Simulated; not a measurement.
TlBr (CsCl type, Pm-3m), plane-wave PAW PBE+D3(BJ), all energies at zero smearing, with the estimated change up to a 700 eV cutoff added, with one set of potentials and settings (totals compare only within such a set). Cell of 2 atoms (1 Tl, 1 Br): -14229.544 eV.

| element | reference phase | E (eV/atom) |
|---|---|---|
| Tl | P6_3/mmc, 2 atoms in the cell | -11444.4724 |
| Br | Cmce, 4 atoms in the cell | -2783.3876 |

Formation energy per atom, worked out: (-14229.544 − 1×(-11444.4724) − 1×(-2783.3876))/2 = -0.842 eV/atom (-81 kJ per mol of atoms), at 0 K, without zero-point energy or fitted corrections.

Measured, for comparison: ΔH_f (eV/atom) -0.89 [room temperature; 298 K; as given in Amanda Wang, Ryan Kingsbury, Matthew McDermott et al., Scientific Reports (2021), doi:10.1038/s41598-021-94550-5] against -0.84. The calculation is for a static lattice.

Symmetry was held in the PBE+D3(BJ) relaxation; phonons on a q-mesh show no instability. The references are the lowest solids computed at this level, not always the standard phases. Scalar-relativistic: spin–orbit coupling is off unless named, which matters more the heavier the elements.

Potentials: the later of the program's two PAW sets.
